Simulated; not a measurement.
# NS+ (triplet): from Hartree-Fock to the top rungs at distance N1–S2 = 4.395 Å, 6-31G

Aim: climb from Hartree-Fock through coupled cluster and multireference methods for NS+ (triplet) at one geometry and basis, and see what each rung misses.

Computed with an electronic-structure code, Gaussian basis. Level: 6-31G, core rule «outside noble gas», up to 6 orbitals frozen.

To be run: UHF; BCCD(T) on ROHF; CISD as a restricted active space (open shells left free, so some higher excitations enter); CCSDT(Q) on UHF; CISDTQ; CASSCF and MRCISD+Q, 4 electrons in 4 orbitals; CASSCF and NEVPT2, 4 electrons in 4 orbitals; CASSCF and MRCISD+Q, 10 electrons in 8 orbitals; CASSCF and NEVPT2, 10 electrons in 8 orbitals; Full CI.

42 further runs of the same task are left out: 11 for a known fault of the program, 22 that didn't finish, 9 set aside as unsound or not needed. Runs told in other sessions of the task aren't counted.

## Step 1: What is computed

The geometry derives from a PBE0/def2-TZVP stationary point (not a proven minimum). One bond is set to the value named and the two fragments are kept rigid.

2 atoms, charge 1, spin multiplicity 3.

Atoms are counted from 1 here; the program's logs count them from 0.

No contacts short enough for the rule that draws bonds.

Coordinates:

| atom | x (Å) | y (Å) | z (Å) |
| --- | --- | --- | --- |
| N1 | 0.0000 | 0.0000 | 0.0000 |
| S2 | 0.0000 | 0.0000 | 4.3950 |

In the tables R marks a restricted open-shell determinant and U an unrestricted one; 'pair' is the active space of 4 electrons in 4 orbitals; 'valence' is the active space of 10 electrons in 8 orbitals; energies count from the table's Hartree-Fock row.

## Step 2: UHF

in.yaml

```yaml
crystal:
  periodic: [false, false, false]
  atoms:
    - {symbol: N, position_ang: [0.000000, 0.000000, 0.000000]}
    - {symbol: S, position_ang: [0.000000, 0.000000, 4.395000]}
basis:
  gaussian: {orbitals: 6-31G}
total_charge: 1
magnetization: {spin_polarized: true, initial_magnetization: 2}
hamiltonian: {xc: hf}
output: {orbitals: {seedname: orbitals}}
```

Launch:

```bash
dft run in.yaml --threads 1 --pin off --events-out ev --progress --plain --max-ram 2393MiB
```

The program printed:

```text
Functional definition: HF
  name "HF"
  cite "Fock, Z. Phys. 61, 126 (1930) doi:10.1007/BF01340294"
  parent pbe
  exchange = exact_x
  correlation = 0
272 factors; integrals over basis functions are off by at most 3.1e-4 eV
mean field evaluation 1: about -12259.7889 eV, gradient 3.1e1 eV
mean field evaluation 2: about -12259.8190 eV, gradient 3.1e1 eV
mean field evaluation 4: about -12216.6759 eV, gradient 6.2e1 eV
mean field evaluation 8: about -12277.0157 eV, gradient 1.8e1 eV
mean field evaluation 16: about -12283.4351 eV, gradient 4.4e-1 eV
mean field evaluation 32: about -12284.9998 eV, gradient 4.1e-6 eV
mean field evaluation 64: about -12283.4360 eV, gradient 2.2e-1 eV
mean field evaluation 96: about -12284.9985 eV, gradient 9.4e-4 eV
mean field evaluation 128: about -12284.5914 eV, gradient 8.4e-1 eV
mean field evaluation 160: about -12282.2724 eV, gradient 9.1e0 eV
mean field evaluation 192: about -12284.5999 eV, gradient 8.1e-2 eV
mean field evaluation 224: about -12283.0062 eV, gradient 3.2e-1 eV
mean field evaluation 256: about -12284.9998 eV, gradient 1.1e-3 eV
mean field -12284.99979759 eV, -451.4654154896 hartree, gradient 6.7e-6 eV, S^2 4.004239; 9 other end points of the search recorded, 0 dependent functions left out
reference -12284.99979759 eV, -451.4654154896 hartree; 12, 10 occupied and 10, 12 virtual orbitals, 272 factors
Total energy: -12284.99979759 eV, -451.4654154896 hartree
```

Run time: 0.48 s. Hardware: 1 thread of Arm Neoverse V1, shared host.

From the report: ⟨S²⟩ of the determinant 4.004 (pure triplet: 2.00). The determinant of HF (⟨S²⟩ 4.00) is far from a pure spin state, so its energy mixes those of several spin states; that is harmless only where they are near-degenerate.

## Step 3: BCCD(T) on ROHF

in.yaml

```yaml
crystal:
  periodic: [false, false, false]
  atoms:
    - {symbol: N, position_ang: [0.000000, 0.000000, 0.000000]}
    - {symbol: S, position_ang: [0.000000, 0.000000, 4.395000]}
basis:
  gaussian: {orbitals: 6-31G}
total_charge: 1
magnetization: {spin_polarized: false, initial_magnetization: 2}
correlation: {method: bccd_t, electrons: outside_noble_gas}
```

Same command.

The program printed, cut to the lines that bear on the results:

```text
Functional definition: HF
  name "HF"
  cite "Fock, Z. Phys. 61, 126 (1930) doi:10.1007/BF01340294"
  parent pbe
[...]
272 factors; integrals over basis functions are off by at most 3.1e-4 eV
[...]
mean field -12279.65516899 eV, -451.2690040111 hartree, gradient 1.9e-10 eV, S^2 2.000000; 56 other end points of the search recorded, 0 dependent functions left out
[...]
determinant -12279.65516899 eV, -451.2690040111 hartree, with singles and doubles -12282.12082837 eV, -451.3596153221 hartree
determinant -12279.65328153 eV, -451.2689346483 hartree, with singles and doubles -12282.11901120 eV, -451.3595485422 hartree
determinant -12279.63806264 eV, -451.2683753642 hartree, with singles and doubles -12280.89080408 eV, -451.3144127632 hartree
determinant -12279.62261215 eV, -451.2678075695 hartree, with singles and doubles -12282.12839368 eV, -451.3598933422 hartree
determinant -12279.61895696 eV, -451.2676732436 hartree, with singles and doubles -12282.13619628 eV, -451.3601800823 hartree
[...]
determinant -12279.44615323 eV, -451.2613228238 hartree, with no singles and doubles
determinant -12279.27050806 eV, -451.2548679828 hartree, with singles and doubles -12285.39908266 eV, -451.4800889450 hartree
[...]
unrestricted determinant -12284.99979759 eV, -451.4654154896 hartree, S^2 4.0042
6 core orbitals not correlated: weight in the atoms' cores, before any rotation towards them, 1.000 or more for the frozen orbitals, at most 0.000 for the correlated occupied ones
reference -12279.27050806 eV, -451.2548679828 hartree; 6, 4 occupied and 10, 12 virtual orbitals, 272 factors
second order -1.95650561 eV of doubles, -0.07188050 eV of singles
cycle   1  -7.53073329 eV  change    -1.4e0 eV  update   2.1e-1
[...]
cycle 103  -6.11265353 eV  change   -2.2e-6 eV  update   2.0e-6
perturbative correction -0.08634971 eV, -0.0031732933 hartree
WARN: these amplitudes may be one of several solutions (largest doubles amplitude 0.77, level shift 11.77 eV)
WARN: in the space of 9 natural orbitals, full CI finds another state of this spin 2.236 eV below this run's state, or below the method's energy where it doesn't find this run's state
Total energy: -12285.46951130 eV, -451.4826771499 hartree
```

It took 22 s on 1 thread of Arm Neoverse V1, shared host.

From the report: correlation -6.1990 eV; largest double amplitude 0.77. The report flags that the cluster equations may have other roots.

## Step 4: CISD as a restricted active space (open shells left free, so some higher excitations enter)

Edit in.yaml of step 3 so:

```diff
@@ -9,2 +9,2 @@
 magnetization: {spin_polarized: false, initial_magnetization: 2}
-correlation: {method: bccd_t, electrons: outside_noble_gas}
+correlation: {active_space: {ras: {orbitals: [4, 2, 10], electrons: 10, max_holes: 2, max_particles: 2}, fixed_orbitals: true}}
```

Same command.

The program printed, cut to the lines that bear on the results:

```text
Functional definition: HF
  name "HF"
  cite "Fock, Z. Phys. 61, 126 (1930) doi:10.1007/BF01340294"
  parent pbe
[...]
272 factors; integrals over basis functions are off by at most 3.1e-4 eV
[...]
mean field -12279.65516899 eV, -451.2690040111 hartree, gradient 1.9e-10 eV, S^2 2.000000; 45 other end points of the search recorded, 0 dependent functions left out
reference -12279.65516899 eV, -451.2690040111 hartree; 12, 10 occupied and 10, 12 virtual orbitals, 272 factors
state -12286.42601035 eV, -451.5178278415 hartree
Total energy: -12286.42601035 eV, -451.5178278415 hartree
```

It took 2.5 s on 1 thread of Arm Neoverse V1, shared host.

From the report: 4,580 determinants.

## Step 5: CCSDT(Q) on UHF

in.yaml

```yaml
crystal:
  periodic: [false, false, false]
  atoms:
    - {symbol: N, position_ang: [0.000000, 0.000000, 0.000000]}
    - {symbol: S, position_ang: [0.000000, 0.000000, 4.395000]}
basis:
  gaussian: {orbitals: 6-31G}
total_charge: 1
magnetization: {spin_polarized: true, initial_magnetization: 2}
correlation: {method: ccsdt_q, electrons: outside_noble_gas}
```

Same command.

The program printed:

```text
Functional definition: HF
  name "HF"
  cite "Fock, Z. Phys. 61, 126 (1930) doi:10.1007/BF01340294"
  parent pbe
  exchange = exact_x
  correlation = 0
428 factors; integrals over basis functions are off by at most 2.7e-8 eV
mean field evaluation 1: about -12259.7890 eV, gradient 3.1e1 eV
mean field evaluation 2: about -12259.8191 eV, gradient 3.1e1 eV
mean field evaluation 4: about -12216.6760 eV, gradient 6.2e1 eV
mean field evaluation 8: about -12277.0173 eV, gradient 1.8e1 eV
mean field evaluation 16: about -12283.4351 eV, gradient 4.4e-1 eV
mean field evaluation 32: about -12283.3526 eV, gradient 5.3e-1 eV
mean field evaluation 64: about -12284.9957 eV, gradient 6.8e-1 eV
mean field evaluation 96: about -12283.4364 eV, gradient 4.6e-4 eV
mean field evaluation 128: about -12284.9998 eV, gradient 9.4e-6 eV
mean field evaluation 160: about -12284.9982 eV, gradient 1.8e-5 eV
mean field evaluation 192: about -12284.9995 eV, gradient 3.9e-3 eV
mean field evaluation 224: about -12284.9994 eV, gradient 4.3e-3 eV
mean field evaluation 256: about -12284.5998 eV, gradient 3.8e-3 eV
mean field evaluation 288: about -12280.9354 eV, gradient 8.1e0 eV
mean field evaluation 320: about -12281.4413 eV, gradient 4.0e-1 eV
mean field evaluation 352: about -12283.4403 eV, gradient 1.8e-3 eV
mean field evaluation 384: about -12284.9997 eV, gradient 7.0e-3 eV
mean field evaluation 416: about -12280.6344 eV, gradient 1.5e1 eV
mean field evaluation 448: about -12284.9982 eV, gradient 1.9e-2 eV
mean field evaluation 480: about -12284.4949 eV, gradient 3.3e-1 eV
mean field evaluation 512: about -12283.0013 eV, gradient 3.3e-4 eV
mean field evaluation 544: about -12283.3889 eV, gradient 1.8e0 eV
mean field evaluation 576: about -12283.4313 eV, gradient 9.8e-4 eV
mean field evaluation 608: about -12283.4364 eV, gradient 1.5e-2 eV
mean field evaluation 640: about -12283.0071 eV, gradient 1.9e-4 eV
mean field evaluation 672: about -12283.0036 eV, gradient 1.9e-3 eV
mean field evaluation 704: about -12283.0071 eV, gradient 1.5e-2 eV
mean field evaluation 736: about -12283.0036 eV, gradient 2.8e-3 eV
mean field evaluation 768: about -12283.0012 eV, gradient 2.9e-3 eV
mean field evaluation 800: about -12282.7929 eV, gradient 5.4e-2 eV
mean field evaluation 832: about -12282.7086 eV, gradient 3.5e-1 eV
mean field evaluation 864: about -12281.4102 eV, gradient 3.0e-1 eV
mean field evaluation 896: about -12281.9332 eV, gradient 1.2e1 eV
mean field evaluation 928: about -12284.6000 eV, gradient 5.6e-4 eV
mean field evaluation 960: about -12283.0033 eV, gradient 1.3e-3 eV
mean field evaluation 992: about -12283.0013 eV, gradient 8.7e-5 eV
mean field evaluation 1024: about -12283.4404 eV, gradient 2.3e-3 eV
mean field evaluation 1056: about -12282.7929 eV, gradient 1.1e-2 eV
mean field evaluation 1088: about -12283.4362 eV, gradient 1.0e-1 eV
mean field evaluation 1120: about -12281.4378 eV, gradient 1.0e-1 eV
mean field evaluation 1152: about -12281.4284 eV, gradient 5.7e-1 eV
mean field evaluation 1184: about -12279.4208 eV, gradient 1.8e1 eV
mean field evaluation 1216: about -12284.9924 eV, gradient 4.8e-1 eV
mean field evaluation 1248: about -12283.4404 eV, gradient 5.8e-3 eV
mean field evaluation 1280: about -12283.0071 eV, gradient 1.1e-3 eV
mean field evaluation 1312: about -12283.0012 eV, gradient 4.0e-3 eV
mean field evaluation 1344: about -12283.0036 eV, gradient 3.1e-2 eV
mean field evaluation 1376: about -12281.4379 eV, gradient 3.6e-3 eV
mean field evaluation 1408: about -12281.4305 eV, gradient 6.1e-1 eV
mean field evaluation 1440: about -12279.0736 eV, gradient 2.5e1 eV
mean field evaluation 1472: about -12284.0482 eV, gradient 7.0e0 eV
mean field evaluation 1504: about -12284.9927 eV, gradient 2.5e-1 eV
mean field evaluation 1536: about -12282.9674 eV, gradient 4.7e-1 eV
mean field evaluation 1568: about -12283.4401 eV, gradient 1.1e-1 eV
mean field evaluation 1600: about -12283.4308 eV, gradient 2.4e-1 eV
mean field evaluation 1632: about -12282.9328 eV, gradient 1.9e0 eV
mean field evaluation 1664: about -12282.9702 eV, gradient 1.8e-1 eV
mean field evaluation 1696: about -12282.6834 eV, gradient 4.6e-1 eV
mean field evaluation 1728: about -12282.6368 eV, gradient 2.2e-4 eV
mean field evaluation 1760: about -12281.4439 eV, gradient 1.3e-3 eV
mean field evaluation 1792: about -12281.4378 eV, gradient 4.0e-3 eV
mean field evaluation 1824: about -12280.3838 eV, gradient 1.6e1 eV
mean field evaluation 1856: about -12284.4931 eV, gradient 5.1e-1 eV
mean field evaluation 1888: about -12283.4404 eV, gradient 1.7e-2 eV
mean field evaluation 1920: about -12282.9377 eV, gradient 1.8e0 eV
mean field evaluation 1952: about -12282.7415 eV, gradient 4.6e0 eV
mean field evaluation 1984: about -12283.0071 eV, gradient 2.1e-4 eV
mean field evaluation 2016: about -12283.0012 eV, gradient 1.8e-3 eV
mean field evaluation 2048: about -12281.4421 eV, gradient 3.8e-1 eV
mean field evaluation 2080: about -12281.3733 eV, gradient 1.9e0 eV
mean field evaluation 2112: about -12283.4313 eV, gradient 7.9e-4 eV
mean field -12284.99981374 eV, -451.4654160831 hartree, gradient 3.2e-6 eV, S^2 4.004239; 25 other end points of the search recorded, 0 dependent functions left out
determinant -12284.99981374 eV, -451.4654160831 hartree, with singles and doubles -12285.58920010 eV, -451.4870756322 hartree
determinant -12284.99823880 eV, -451.4653582052 hartree, with singles and doubles -12285.95052025 eV, -451.5003539029 hartree
determinant -12284.60003284 eV, -451.4507244057 hartree, with singles and doubles -12283.68364235 eV, -451.4170476765 hartree
determinant -12284.59931439 eV, -451.4506980032 hartree, with singles and doubles -12283.93841429 eV, -451.4264103726 hartree
determinant -12283.44037527 eV, -451.4081077764 hartree, with singles and doubles -12285.23071873 eV, -451.4739016850 hartree
determinant -12283.43644977 eV, -451.4079635169 hartree, with singles and doubles -12285.30171901 eV, -451.4765108969 hartree
determinant -12283.43132496 eV, -451.4077751833 hartree, with singles and doubles -12285.39271415 eV, -451.4798549066 hartree
determinant -12283.00713197 eV, -451.3921863787 hartree, with singles and doubles -12282.24231022 eV, -451.3640796978 hartree
determinant -12283.00361811 eV, -451.3920572466 hartree, with singles and doubles -12282.16512278 eV, -451.3612431117 hartree
determinant -12283.00332224 eV, -451.3920463738 hartree, with singles and doubles -12284.33993993 eV, -451.4411661679 hartree
determinant -12283.00132643 eV, -451.3919730290 hartree, with singles and doubles -12284.04304354 eV, -451.4302554267 hartree
determinant -12283.00124681 eV, -451.3919701031 hartree, with singles and doubles -12284.33802752 eV, -451.4410958880 hartree
determinant -12282.79295094 eV, -451.3843153710 hartree, with singles and doubles -12284.74283881 eV, -451.4559724286 hartree
determinant -12282.71070552 eV, -451.3812929076 hartree, with singles and doubles -12284.67737290 eV, -451.4535666007 hartree
determinant -12282.63681534 eV, -451.3785774934 hartree, with singles and doubles -12284.66510991 eV, -451.4531159442 hartree
determinant -12284.99981374 eV, -451.4654160831 hartree, with singles and doubles -12285.41387500 eV, -451.4806325538 hartree
determinant -12284.99823880 eV, -451.4653582052 hartree, with singles and doubles -12285.41187434 eV, -451.4805590309 hartree
determinant -12284.60003284 eV, -451.4507244057 hartree, with singles and doubles -12284.79751245 eV, -451.4579816477 hartree
determinant -12284.59931439 eV, -451.4506980032 hartree, with singles and doubles -12284.79403199 eV, -451.4578537433 hartree
determinant -12283.44037527 eV, -451.4081077764 hartree, with singles and doubles -12285.38618621 eV, -451.4796150095 hartree
determinant -12283.43644977 eV, -451.4079635169 hartree, with singles and doubles -12285.38647986 eV, -451.4796258010 hartree
determinant -12283.43132496 eV, -451.4077751833 hartree, with singles and doubles -12285.38288768 eV, -451.4794937908 hartree
determinant -12283.00713197 eV, -451.3921863787 hartree, with no singles and doubles
determinant -12283.00361811 eV, -451.3920572466 hartree, with no singles and doubles
determinant -12283.00332224 eV, -451.3920463738 hartree, with singles and doubles -12287.38499190 eV, -451.5530697638 hartree
determinant -12283.00132643 eV, -451.3919730290 hartree, with no singles and doubles
determinant -12283.00124681 eV, -451.3919701031 hartree, with singles and doubles -12287.38509085 eV, -451.5530733999 hartree
determinant -12282.79295094 eV, -451.3843153710 hartree, with singles and doubles -12284.82932777 eV, -451.4591508393 hartree
determinant -12282.71070552 eV, -451.3812929076 hartree, with singles and doubles -12284.77652495 eV, -451.4572103712 hartree
determinant -12282.63681534 eV, -451.3785774934 hartree, with singles and doubles -12284.73978503 eV, -451.4558602043 hartree
6 core orbitals not correlated: weight in the atoms' cores, before any rotation towards them, 1.000 or more for the frozen orbitals, at most 0.000 for the correlated occupied ones
[... 1 line left out ...]
second order -1.01490601 eV of doubles, -0.00000000 eV of singles
[... 351 lines left out ...]
the amplitudes didn't converge, or were refused; trying again from the screening CCSD amplitudes
[... 321 lines left out ...]
Error: not converged in 300 cycles: update norm 2.103e-4, energy change -1.101e-7 eV, smallest ratio of the change in the update to the step in singles and doubles: 5.3e-4
```

It took 33 s on 1 thread of Arm Neoverse V1, shared host.

The run did not converge; it gives no energy for the table.

## Step 6: CISDTQ

in.yaml

```yaml
crystal:
  periodic: [false, false, false]
  atoms:
    - {symbol: N, position_ang: [0.000000, 0.000000, 0.000000]}
    - {symbol: S, position_ang: [0.000000, 0.000000, 4.395000]}
basis:
  gaussian: {orbitals: 6-31G}
total_charge: 1
magnetization: {spin_polarized: false, initial_magnetization: 2}
correlation: {active_space: {ras: {orbitals: [4, 2, 10], electrons: 10, max_holes: 4, max_particles: 4}, fixed_orbitals: true}}
```

Same command.

The program printed, cut to the lines that bear on the results:

```text
Functional definition: HF
  name "HF"
  cite "Fock, Z. Phys. 61, 126 (1930) doi:10.1007/BF01340294"
  parent pbe
[...]
272 factors; integrals over basis functions are off by at most 3.1e-4 eV
[...]
mean field -12279.65516899 eV, -451.2690040111 hartree, gradient 1.9e-10 eV, S^2 2.000000; 45 other end points of the search recorded, 0 dependent functions left out
reference -12279.65516899 eV, -451.2690040111 hartree; 12, 10 occupied and 10, 12 virtual orbitals, 272 factors
state -12287.79056586 eV, -451.5679743318 hartree
Total energy: -12287.79056586 eV, -451.5679743318 hartree
```

Wall time 8 s (1 thread of Arm Neoverse V1, shared host).

From the report: 327,510 determinants.

## Step 7: CASSCF and MRCISD+Q, 4 electrons in 4 orbitals

Edit in.yaml of step 6 so:

```diff
@@ -9,2 +9,2 @@
 magnetization: {spin_polarized: false, initial_magnetization: 2}
-correlation: {active_space: {ras: {orbitals: [4, 2, 10], electrons: 10, max_holes: 4, max_particles: 4}, fixed_orbitals: true}}
+correlation: {method: fic_mrcisd_q, electrons: outside_noble_gas, active_space: {window: {electrons: 4, orbitals: 4}}}
```

The command is unchanged.

The program printed, cut to the lines that bear on the results:

```text
Functional definition: HF
  name "HF"
  cite "Fock, Z. Phys. 61, 126 (1930) doi:10.1007/BF01340294"
  parent pbe
[...]
272 factors; integrals over basis functions are off by at most 3.1e-4 eV
[...]
mean field -12279.65516899 eV, -451.2690040111 hartree, gradient 5.7e-7 eV, S^2 2.000000; 47 other end points of the search recorded, 0 dependent functions left out
reference -12279.65516899 eV, -451.2690040111 hartree; 12, 10 occupied and 10, 12 virtual orbitals, 272 factors
state -12283.35718173 eV, -451.4050504702 hartree
contracted CI cycle   1: correlation 0.00000000 eV, 0.0000000000 hartree, residual 9.66e0 eV
contracted CI cycle   2: correlation -1.67498815 eV, -0.0615546793 hartree, residual 1.28e0 eV
contracted CI cycle   3: correlation -1.72117041 eV, -0.0632518458 hartree, residual 4.53e-1 eV
[...]
contracted CI cycle  52: correlation -2.15987451 eV, -0.0793739242 hartree, residual 4.32e-4 eV
contracted CI cycle  53: correlation -2.15987452 eV, -0.0793739244 hartree, residual 3.96e-4 eV
contracted CI cycle  54: correlation -2.15987452 eV, -0.0793739247 hartree, residual 4.21e-4 eV
contracted CI cycle  55: correlation -2.15987453 eV, -0.0793739251 hartree, residual 5.62e-4 eV
contracted CI cycle  56: correlation -2.15987459 eV, -0.0793739271 hartree, residual 2.29e-3 eV
contracted CI cycle  57: correlation -2.15987451 eV, -0.0793739241 hartree, residual 7.03e-4 eV
contracted CI cycle  58: correlation -2.15987452 eV, -0.0793739244 hartree, residual 2.67e-4 eV
contracted CI cycle  59: correlation -2.15987452 eV, -0.0793739245 hartree, residual 1.16e-4 eV
state -12279.96573705 eV, -451.2804171770 hartree; corrected -12282.43381780 eV, -451.3711174713 hartree
state -12283.35718173 eV, -451.4050504702 hartree; corrected -12285.36112670 eV, -451.4786940894 hartree
[...]
Total energy: -12285.36112670 eV, -451.4786940894 hartree
```

Run time: 7 s. Hardware: 1 thread of Arm Neoverse V1, shared host.

From the report: 10 determinants; active occupations 1.00, 1.00, 1.00, 1.00.

[end of part 1 of 2]
